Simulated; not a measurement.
# The carbon atom (triplet): density functionals in def2-SVPD, part 2 of 2

Gaussian basis; def2-SVPD, all electrons in the functionals, frozen cores in the correlation of double hybrids and RPA. Earlier steps stand in the parts before.

### Step 11. r2SCAN0 (unrestricted)

File in.yaml:

```yaml
crystal:
  periodic: [false, false, false]
  atoms:
    - {symbol: C, position_ang: [0.000000, 0.000000, 0.000000]}
basis:
  gaussian: {orbitals: def2-SVPD}
magnetization: {spin_polarized: true, initial_magnetization: 2}
hamiltonian: {xc: {name: r2SCAN0}}
```

The run is started by

```console
> dft run in.yaml --threads 1 --pin off --events-out ev --progress --plain --max-ram 2393MiB
```

Log (excerpt; [...] marks lines left out):

```text
Functional definition: r2SCAN0
  name "r2SCAN0"
  cite "Bursch, Neugebauer, Ehlert & Grimme, J. Chem. Phys. 156, 134105 (2022) doi:10.1063/5.0086040"
  cite "Furness, Kaplan, Ning, Perdew & Sun, J. Phys. Chem. Lett. 11, 8208 (2020) doi:10.1021/acs.jpclett.0c02405"
  cite "Furness, Kaplan, Ning, Perdew & Sun, J. Phys. Chem. Lett. 11, 9248 (2020) doi:10.1021/acs.jpclett.0c03077"
  parent r2scan
[...]
155 factors; their error is unknown
[...]
mean field -1028.29589702 eV, -37.7891772115 hartree, gradient 7.2e-5 eV, S^2 2.006833; 0 other end points of the search recorded, 0 dependent functions left out
reference -1028.29590123 eV, -37.7891773661 hartree; 4, 2 occupied and 16, 18 virtual orbitals, 155 factors
Total energy: -1028.29590123 eV, -37.7891773661 hartree
```

It took 0.51 s on 1 thread of Arm Neoverse V1, shared host.

From the report: ⟨S²⟩ of the determinant 2.007 (pure triplet: 2.00).

### Step 12. BHLYP (unrestricted)

Changes to in.yaml since step 11:

```diff
@@ -7,2 +7,2 @@
 magnetization: {spin_polarized: true, initial_magnetization: 2}
-hamiltonian: {xc: {name: r2SCAN0}}
+hamiltonian: {xc: {name: BHLYP}}
```

The command is unchanged.

Log:

```text
Functional definition: BHLYP
  name "BHLYP"
  cite "Becke, J. Chem. Phys. 98, 1372 (1993) doi:10.1063/1.464304"
  cite "Becke, Phys. Rev. A 38, 3098 (1988) doi:10.1103/PhysRevA.38.3098"
  cite "Lee, Yang & Parr, Phys. Rev. B 37, 785 (1988) doi:10.1103/PhysRevB.37.785"
  parameter a = 0.5
  exchange = (1 - a)*b88_x + a*exact_x
  correlation = lyp_c
169 factors; their error is unknown
mean field evaluation 1: about -1028.5739 eV, gradient 3.6e0 eV
mean field evaluation 2: about -1028.6592 eV, gradient 6.9e-1 eV
mean field evaluation 4: about -1028.6654 eV, gradient 5.1e-2 eV
mean field evaluation 8: about -1028.6654 eV, gradient 1.8e-4 eV
mean field -1028.66539723 eV, -37.8027560939 hartree, gradient 1.2e-5 eV, S^2 2.005051; 0 other end points of the search recorded, 0 dependent functions left out
reference -1028.66547741 eV, -37.8027590403 hartree; 4, 2 occupied and 16, 18 virtual orbitals, 169 factors
Total energy: -1028.66547741 eV, -37.8027590403 hartree
```

It took 0.15 s on 1 thread of Arm Neoverse V1, shared host.

From the report: ⟨S²⟩ of the determinant 2.005 (pure triplet: 2.00).

### Step 13. CAM-B3LYP (unrestricted)

Changes to in.yaml since step 12:

```diff
@@ -7,2 +7,2 @@
 magnetization: {spin_polarized: true, initial_magnetization: 2}
-hamiltonian: {xc: {name: BHLYP}}
+hamiltonian: {xc: {name: CAM-B3LYP}}
```

Launched as before.

Log (excerpt; [...] marks lines left out):

```text
Functional definition: CAM-B3LYP
  name "CAM-B3LYP"
  cite "Yanai, Tew & Handy, Chem. Phys. Lett. 393, 51 (2004) doi:10.1016/j.cplett.2004.06.011"
  cite "Iikura, Tsuneda, Yanai & Hirao, J. Chem. Phys. 115, 3540 (2001) doi:10.1063/1.1383587"
  cite "Becke, Phys. Rev. A 38, 3098 (1988) doi:10.1103/PhysRevA.38.3098"
  cite "Lee, Yang & Parr, Phys. Rev. B 37, 785 (1988) doi:10.1103/PhysRevB.37.785"
  cite "Vosko, Wilk & Nusair, Can. J. Phys. 58, 1200 (1980) doi:10.1139/p80-159"
[...]
  # Exact exchange under (alpha + beta erf(omega r))/r, Becke's under what is left of 1/r.
[...]
155 factors; their error is unknown
40 factors; integrals over basis functions are off by at most 9.8e-5 eV
[...]
mean field -1028.38609720 eV, -37.7924920070 hartree, gradient 2.6e-5 eV, S^2 2.003701; 0 other end points of the search recorded, 0 dependent functions left out
reference -1028.38616358 eV, -37.7924944463 hartree; 4, 2 occupied and 16, 18 virtual orbitals, 155 factors
Total energy: -1028.38616358 eV, -37.7924944463 hartree
```

It took 0.21 s on 1 thread of Arm Neoverse V1, shared host.

From the report: ⟨S²⟩ of the determinant 2.004 (pure triplet: 2.00).

### Step 14. wB97X-V (unrestricted)

Changes to in.yaml since step 13:

```diff
@@ -7,2 +7,2 @@
 magnetization: {spin_polarized: true, initial_magnetization: 2}
-hamiltonian: {xc: {name: CAM-B3LYP}}
+hamiltonian: {xc: {name: wB97X-V}}
```

Same command.

Log (excerpt; [...] marks lines left out):

```text
Functional definition: wB97X-V
  name "wB97X-V"
  cite "Mardirossian & Head-Gordon, Phys. Chem. Chem. Phys. 16, 9904 (2014) doi:10.1039/C3CP54374A"
  cite "Becke, J. Chem. Phys. 107, 8554 (1997) doi:10.1063/1.475007"
  cite "Vydrov & Van Voorhis, J. Chem. Phys. 133, 244103 (2010) doi:10.1063/1.3521275"
[...]
      + integral(e_c_pw_opposite_spin*poly(b97_u_opposite, cos0, cos1)) + vv10(b, c)
155 factors; their error is unknown
40 factors; integrals over basis functions are off by at most 4.2e-5 eV
[...]
mean field -1028.66505143 eV, -37.8027433858 hartree, gradient 2.4e-5 eV, S^2 2.003618; 0 other end points of the search recorded, 0 dependent functions left out
reference -1028.66505077 eV, -37.8027433615 hartree; 4, 2 occupied and 16, 18 virtual orbitals, 155 factors
Total energy: -1028.66505077 eV, -37.8027433615 hartree
```

It took 0.45 s on 1 thread of Arm Neoverse V1, shared host.

From the report: ⟨S²⟩ of the determinant 2.004 (pure triplet: 2.00).

### Step 15. wB97M-V (unrestricted)

Changes to in.yaml since step 14:

```diff
@@ -7,2 +7,3 @@
 magnetization: {spin_polarized: true, initial_magnetization: 2}
-hamiltonian: {xc: {name: wB97X-V}}
+hamiltonian: {xc: {name: wB97M-V}}
+output: {orbitals: {seedname: orbitals}}
```

Same command.

Log (excerpt; [...] marks lines left out):

```text
Functional definition: wB97M-V
  name "wB97M-V"
  cite "Mardirossian & Head-Gordon, J. Chem. Phys. 144, 214110 (2016) doi:10.1063/1.4952647"
  cite "Becke, J. Chem. Phys. 107, 8554 (1997) doi:10.1063/1.475007"
  cite "Vydrov & Van Voorhis, J. Chem. Phys. 133, 244103 (2010) doi:10.1063/1.3521275"
  # Of w^i u^j: cxij and so on, Table III.
[...]
  gx(w, u) = 1 - cx + cx01*u + cx10*w
  gss(w, u) = css00 + css04*u^4 + css10*w + css20*w^2 + css43*w^4*u^3
  gos(w, u) = cos00 + cos10*w + (cos20 + cos21*u)*w^2 + (cos60 + cos61*u)*w^6
[...]
      + integral(e_c_pw_mod_opposite_spin*gos(b97_w_opposite, b97_u_opposite)) + vv10(b, c)
155 factors; their error is unknown
40 factors; integrals over basis functions are off by at most 4.2e-5 eV
[...]
mean field -1028.59601230 eV, -37.8002062445 hartree, gradient 1.2e-5 eV, S^2 2.002379; 0 other end points of the search recorded, 0 dependent functions left out
reference -1028.59603638 eV, -37.8002071294 hartree; 4, 2 occupied and 16, 18 virtual orbitals, 155 factors
Total energy: -1028.59603638 eV, -37.8002071294 hartree
```

It took 0.45 s on 1 thread of Arm Neoverse V1, shared host.

From the report: ⟨S²⟩ of the determinant 2.002 (pure triplet: 2.00).

### Step 16. HSE06 (unrestricted)

Changes to in.yaml since step 15:

```diff
@@ -7,3 +7,2 @@
 magnetization: {spin_polarized: true, initial_magnetization: 2}
-hamiltonian: {xc: {name: wB97M-V}}
-output: {orbitals: {seedname: orbitals}}
+hamiltonian: {xc: {name: HSE06}}
```

The command is unchanged.

Log (excerpt; [...] marks lines left out):

```text
Functional definition: HSE06
  name "HSE06"
  cite "Heyd, Scuseria & Ernzerhof, J. Chem. Phys. 118, 8207 (2003) doi:10.1063/1.1564060"
  cite "Krukau, Vydrov, Izmaylov & Scuseria, J. Chem. Phys. 125, 224106 (2006) doi:10.1063/1.2404663"
  cite "Heyd & Scuseria, J. Chem. Phys. 120, 7274 (2004) doi:10.1063/1.1668634"
  cite "Ernzerhof & Perdew, J. Chem. Phys. 109, 3313 (1998) doi:10.1063/1.476928"
  cite "Perdew, Burke & Ernzerhof, Phys. Rev. Lett. 77, 3865 (1996) doi:10.1103/PhysRevLett.77.3865"
  parent pbe
[...]
  # The whole range is PBE's own exchange, as in plane waves. The composition of these papers is wPBEh.
[...]
155 factors; their error is unknown
14 factors; integrals over basis functions are off by at most 4.9e-5 eV
[...]
mean field -1027.47720992 eV, -37.7590910155 hartree, gradient 9.3e-6 eV, S^2 2.003745; 0 other end points of the search recorded, 0 dependent functions left out
reference -1027.47722474 eV, -37.7590915602 hartree; 4, 2 occupied and 16, 18 virtual orbitals, 155 factors
Total energy: -1027.47722474 eV, -37.7590915602 hartree
```

It took 0.24 s on 1 thread of Arm Neoverse V1, shared host.

From the report: ⟨S²⟩ of the determinant 2.004 (pure triplet: 2.00).

### Step 17. B2PLYP (unrestricted)

Changes to in.yaml since step 16:

```diff
@@ -7,2 +7,3 @@
 magnetization: {spin_polarized: true, initial_magnetization: 2}
-hamiltonian: {xc: {name: HSE06}}
+hamiltonian: {xc: {name: B2PLYP}}
+correlation: {electrons: outside_noble_gas}
```

The command is unchanged.

Log (excerpt; [...] marks lines left out):

```text
Functional definition: B2PLYP
  name "B2PLYP"
  cite "Grimme, J. Chem. Phys. 124, 034108 (2006) doi:10.1063/1.2148954"
  cite "Becke, Phys. Rev. A 38, 3098 (1988) doi:10.1103/PhysRevA.38.3098"
  cite "Lee, Yang & Parr, Phys. Rev. B 37, 785 (1988) doi:10.1103/PhysRevB.37.785"
[...]
111 factors; integrals over basis functions are off by at most 1.1e-4 eV
[...]
mean field -1027.50187551 eV, -37.7599974593 hartree, gradient 2.5e-6 eV, S^2 2.005790; 0 other end points of the search recorded, 0 dependent functions left out
1 core orbitals not correlated: weight in the atoms' cores, before any rotation towards them, 1.000 or more for the frozen orbitals, at most 0.000 for the correlated occupied ones
reference -1027.50195176 eV, -37.7600002613 hartree; 3, 1 occupied and 16, 18 virtual orbitals, 111 factors
second order -1.82146166 eV of doubles, -0.00000000 eV of singles
Total energy: -1027.99374641 eV, -37.7780733813 hartree
```

It took 0.18 s on 1 thread of Arm Neoverse V1, shared host.

From the report: ⟨S²⟩ of the determinant 2.006 (pure triplet: 2.00).

### Step 18. PBE-QIDH (unrestricted)

Changes to in.yaml since step 17:

```diff
@@ -7,3 +7,3 @@
 magnetization: {spin_polarized: true, initial_magnetization: 2}
-hamiltonian: {xc: {name: B2PLYP}}
+hamiltonian: {xc: {name: PBE-QIDH}}
 correlation: {electrons: outside_noble_gas}
```

Launched as before.

Log (excerpt; [...] marks lines left out):

```text
Functional definition: PBE-QIDH
  name "PBE-QIDH"
  cite "Brémond, Sancho-García, Pérez-Jiménez & Adamo, J. Chem. Phys. 141, 031101 (2014) doi:10.1063/1.4890314"
  cite "Perdew, Burke & Ernzerhof, Phys. Rev. Lett. 77, 3865 (1996) doi:10.1103/PhysRevLett.77.3865"
[...]
111 factors; integrals over basis functions are off by at most 1.1e-4 eV
[...]
mean field -1026.69279393 eV, -37.7302642596 hartree, gradient 2.2e-6 eV, S^2 2.006346; 0 other end points of the search recorded, 0 dependent functions left out
1 core orbitals not correlated: weight in the atoms' cores, before any rotation towards them, 1.000 or more for the frozen orbitals, at most 0.000 for the correlated occupied ones
reference -1026.69279811 eV, -37.7302644133 hartree; 3, 1 occupied and 16, 18 virtual orbitals, 111 factors
second order -1.67495363 eV of doubles, -0.00000000 eV of singles
Total energy: -1027.25111599 eV, -37.7507822167 hartree
```

Run time: 0.18 s. Hardware: 1 thread of Arm Neoverse V1, shared host.

From the report: ⟨S²⟩ of the determinant 2.006 (pure triplet: 2.00).

### Step 19. RPA-PBE

File in.yaml:

```yaml
crystal:
  periodic: [false, false, false]
  atoms:
    - {symbol: C, position_ang: [0.000000, 0.000000, 0.000000]}
basis:
  gaussian: {orbitals: def2-SVPD}
magnetization: {spin_polarized: true, initial_magnetization: 2}
hamiltonian: {xc: {name: PBE}}
correlation: {method: rpa, electrons: outside_noble_gas}
```

The command is unchanged.

Log (excerpt; [...] marks lines left out):

```text
Functional definition: PBE
  name "PBE"
  cite "Perdew, Burke & Ernzerhof, Phys. Rev. Lett. 77, 3865 (1996) doi:10.1103/PhysRevLett.77.3865"
  parent pbe
[...]
111 factors; integrals over basis functions are off by at most 1.1e-4 eV
[...]
mean field -1027.28936126 eV, -37.7521877047 hartree, gradient 2.9e-7 eV, S^2 2.002894; 5 other end points of the search recorded, 0 dependent functions left out
1 core orbitals not correlated: weight in the atoms' cores, before any rotation towards them, 1.000 or more for the frozen orbitals, at most 0.000 for the correlated occupied ones
reference -1024.33995340 eV, -37.6437989648 hartree; 3, 1 occupied and 16, 18 virtual orbitals, 111 factors
Total energy: -1028.08279368 eV, -37.7813458083 hartree
```

Wall time 0.39 s (1 thread of Arm Neoverse V1, shared host).

From the report: ⟨S²⟩ of the determinant 2.003 (pure triplet: 2.00).

### Step 20. Side by side

| functional | energy (eV) | ⟨S²⟩ | time |
| --- | --- | --- | --- |
| SPW92 | -1018.2773 | 2.003 | 0.15 s |
| PBE | -1027.2894 | 2.003 | 0.21 s |
| BLYP | -1028.6379 | 2.003 | 0.21 s |
| revPBE | -1028.6433 | 2.003 | 0.21 s |
| r2SCAN | -1028.2715 | 2.006 | 0.69 s |
| B97M-V | -1028.9334 | 2.005 | 0.66 s |
| PBE0 | -1027.5418 | 2.004 | 0.15 s |
| B3LYP | -1028.9969 | 2.004 | 0.15 s |
| r2SCANh | -1028.2810 | 2.007 | 0.51 s |
| r2SCAN0 | -1028.2959 | 2.007 | 0.51 s |
| BHLYP | -1028.6655 | 2.005 | 0.15 s |
| CAM-B3LYP | -1028.3862 | 2.004 | 0.21 s |
| wB97X-V | -1028.6651 | 2.004 | 0.45 s |
| wB97M-V | -1028.5960 | 2.002 | 0.45 s |
| HSE06 | -1027.4772 | 2.004 | 0.24 s |
| B2PLYP | -1027.9937 | 2.006 | 0.18 s |
| PBE-QIDH | -1027.2511 | 2.006 | 0.18 s |
| RPA-PBE | -1028.0828 | 2.003 | 0.39 s |

Orbital levels of the runs that wrote orbitals: PBE HOMO -5.94, LUMO -5.43 eV; PBE0 HOMO -7.59, LUMO -3.92 eV; wB97M-V HOMO -9.72, LUMO -1.45 eV.

### Step 21. Summary of results

The summary covers parts 1 to 2.

```
                quantity                        value
spread of total energies                      10.7 eV
       quickest, slowest  SPW92 0.15 s, r2SCAN 0.69 s
```

Total energies of different functionals can't be ranked; only differences within one functional count. These atomic energies are the zero for atomisation energies at the same level.
